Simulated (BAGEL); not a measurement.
# HF (hydrogen fluoride) at HF/6-31G(d) (density fitting with qzvpp-jkfit, spherical functions)

Aim: the energy change on altering one bond length of HF (hydrogen fluoride) at HF/6-31G* (density fitting with qzvpp-jkfit, spherical functions), from 2 runs. 

The calculation is run with BAGEL 1.2.2.

20 further runs of the same task are left out: 20 set aside as unsound or not needed.

**The experiment to reproduce.**

NIST CCCBDB quotes, for the gas: dipole moment 1.82 D.

The runs below are set against these values where they give the same quantity.

### 1 The system as given

HF has 2 atoms, charge 0, and is taken as a singlet. As SMILES, `F`. The coordinates come from a PBE0-D4/def2-TZVP relaxation.

Bond lengths: F1–H2 0.920 Å.

### 2 A single-point energy at HF/6-31G(d) (density fitting with qzvpp-jkfit, spherical functions)

Input file hf.json:

```json
{ "bagel": [

{
  "title": "molecule",
  "basis": "6-31gs.json",
  "df_basis": "qzvpp-jkfit",
  "angstrom": "true",
  "geometry": [
    { "atom": "F", "xyz": [   -0.390000,    0.144600,   -0.196400 ] },
    { "atom": "H", "xyz": [    0.390000,   -0.144600,    0.196400 ] }
  ]
},
{
  "title": "hf"
},
{
  "title": "print",
  "file": "orbitals.molden",
  "orbitals": "true"
}

]}
```

The basis set 6-31G* is read from a file made from the Basis Set Exchange's data (not shown).

Run with:

```sh
$ BAGEL_NUM_THREADS=1 BAGEL hf.json > hf.out
```

Log:

```text
* using 1 threads per process

  ===============================================================
  ===============================================================

  *** Geometry ***

  { "atom" : "F", "xyz" : [     -0.736993,      0.273254,     -0.371142 ] },
  { "atom" : "H", "xyz" : [      0.736993,     -0.273254,      0.371142 ] },

  Number of auxiliary basis functions:       95

  Since a DF basis is specified, we compute 2- and 3-index integrals:
    o Being stored without compression. Storage requirement is 0.000 GB

  Number of basis functions:       16
  Number of electrons      :       10

    * METHOD: MOLECULE                             0.01

  *** RHF ***

  === Nuclear Repulsion ===
     5.1769523111

      * DIIS with orbital gradients will be used.

  === RHF iteration (6-31gs.json) ===
      0        -99.91228595          0.06898121           0.00
      1        -99.97606647          0.03396700           0.00
      2       -100.00039598          0.00361901           0.00
      3       -100.00067912          0.00056575           0.00
      4       -100.00069102          0.00009554           0.00
      5       -100.00069149          0.00000948           0.00
      6       -100.00069149          0.00000108           0.00
      7       -100.00069149          0.00000006           0.00
      8       -100.00069149          0.00000001           0.00
      9       -100.00069149          0.00000000           0.00
    * SCF iteration converged.

    * Permanent dipole moment:
           (   -0.663672,     0.246069,    -0.334218) a.u.

    * METHOD: HF                                   0.02

    * METHOD: PRINT                                0.00

  ===============================================================
```

Wall time 0.2 s (1 thread of Intel Xeon 6975P-C (Granite Rapids), shared host).

### 3 The distorted shape

Input file input.json:

```json
{ "bagel": [

{
  "title": "molecule",
  "basis": "6-31gs.json",
  "df_basis": "qzvpp-jkfit",
  "angstrom": true,
  "geometry": [
    { "atom": "F", "xyz": [      -0.507038,       0.187994,      -0.255339 ] },
    { "atom": "H", "xyz": [       0.390000,      -0.144600,       0.196400 ] }
  ]
},

{ "title": "hf" },

{ "title": "print", "file": "orbitals.molden", "orbitals": true }

]}
```

The basis set 6-31G* is read from a file made from the Basis Set Exchange's data (not shown).

Run with:

```sh
$ BAGEL_NUM_THREADS=1 BAGEL input.json > input.out
```

Log:

```text
* using 1 threads per process

  ===============================================================
  ===============================================================

  *** Geometry ***

  { "atom" : "F", "xyz" : [     -0.958163,      0.355257,     -0.482521 ] },
  { "atom" : "H", "xyz" : [      0.736993,     -0.273254,      0.371142 ] },

  Number of auxiliary basis functions:       95

  Since a DF basis is specified, we compute 2- and 3-index integrals:
    o Being stored without compression. Storage requirement is 0.000 GB

  Number of basis functions:       16
  Number of electrons      :       10

    * METHOD: MOLECULE                             0.01

  *** RHF ***

  === Nuclear Repulsion ===
     4.5015073297

      * DIIS with orbital gradients will be used.

  === RHF iteration (6-31gs.json) ===
      0        -99.87779538          0.07252030           0.00
      1        -99.94847271          0.03912566           0.00
      2        -99.98138972          0.00448981           0.00
      3        -99.98194327          0.00072452           0.00
      4        -99.98196778          0.00012685           0.00
      5        -99.98196866          0.00001228           0.00
      6        -99.98196867          0.00000128           0.00
      7        -99.98196867          0.00000011           0.00
      8        -99.98196867          0.00000003           0.00
      9        -99.98196867          0.00000001           0.00
     10        -99.98196867          0.00000000           0.00
    * SCF iteration converged.

    * Permanent dipole moment:
           (   -0.742617,     0.275340,    -0.373974) a.u.

    * METHOD: HF                                   0.02

    * METHOD: PRINT                                0.00

  ===============================================================
```

Wall time 0.18 s (1 thread of Intel Xeon 6975P-C (Granite Rapids), shared host).

### 4 What came out

Level: HF/6-31G* (density fitting with qzvpp-jkfit, spherical functions).

| quantity | value |
| --- | --- |
| first shape: total energy | -100.00069 Eh |
| first shape: dipole moment | 1.99 D |
| first shape: HOMO energy | -17.09 eV |
| first shape: LUMO energy | 5.97 eV |
| first shape: HOMO–LUMO gap | 23.07 eV |
| distorted shape: total energy | -99.98197 Eh |
| distorted shape: dipole moment | 2.23 D |
| distorted shape: HOMO energy | -16.76 eV |
| distorted shape: LUMO energy | 4.76 eV |
| distorted shape: HOMO–LUMO gap | 21.52 eV |
| energy change with the F1–H2 bond stretched from 0.920 to 1.058 Å | 0.509 eV |

**Reading.** With the F1–H2 bond stretched from 0.920 to 1.058 Å the energy rises by 0.51 eV (11.7 kcal/mol). The first shape isn't relaxed at this level, so the change isn't measured from a minimum. Experiment gives 1.82 D for the dipole moment (NIST CCCBDB), so the computed value is 0.17 D (9 %) too high.
